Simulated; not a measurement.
# CCSDTQ/MINI run of SiS (SMILES [Si-]#[S+])

Aim: the harmonic vibrations of SiS. 

Program for the calculation: unnamed code.

10 further runs of the same task are left out: 4 for a known fault of the program, 1 that didn't finish, 5 set aside as unsound or not needed.

## Step 1: The system as given

The species is SiS (2 atoms), meant as a singlet with charge 0. As SMILES, `[Si-]#[S+]`. Geometry: optimised at CCSDTQ/MINI.

Bond lengths: Si1–S2 2.178 Å.

## Step 2: Vibrational wavenumbers at CCSDTQ/MINI

Contents of molecule.yaml:

```yaml
basis:
  gaussian:
    orbitals: MINI.json
crystal:
  periodic: [false, false, false]
  atoms:
    - symbol: Si
      position_ang: [-0.000000, -0.000000, -0.124547]
    - symbol: S
      position_ang: [0.000000, 0.000000, 2.053868]
hamiltonian:
  pseudopotentials: {relativity: none}
correlation:
  method: ccsdtq
  electrons: outside_noble_gas
phonons:
  amplitude: 0.02
  temperatures: {t_min: 100, t_max: 600, t_step: 100}
```

The basis set MINI is read from a file made from the Basis Set Exchange's data (not shown).

The run is started by

```console
$ dft run molecule.yaml --threads 1 --pin off --max-ram 2610MiB --events-out events.jsonl --progress --plain --runs-dir runs
```

Q: Predict the results. Wanted: total energy; dipole moment; correlation energy; T1 diagnostic; largest force on an atom; harmonic wavenumber; zero-point energy.

Answer, from the run:

Level: CCSDTQ/MINI, 10 core orbitals frozen.

```
                                    quantity          value
                                total energy  -683.02569 Eh
          dipole moment (correlated density)         1.54 D
correlation energy (10 core orbitals frozen)      -92.7 mEh
                               T1 diagnostic          0.036
                    largest force on an atom     0.001 eV/Å
                         harmonic wavenumber       569 cm⁻¹
                           zero-point energy     3.4 kJ/mol
```

In words: The restricted solution is unstable to spin breaking: an unrestricted one lies lower. The one mode is real, so the shape is a minimum at this level. Experiment gives 750 cm⁻¹ for the harmonic wavenumber (Huber and Herzberg, Constants of Diatomic Molecules), so the computed value is 181 cm⁻¹ (24 %) too low.

**Sources of the measured values.**

Huber and Herzberg, Constants of Diatomic Molecules quotes, for the gas: harmonic wavenumber 749.64 cm⁻¹.

Cost: the run behind this (2 atoms in its input) took 18 s of wall time on one thread of Arm Neoverse V1. The host was shared, and the program was a development build.
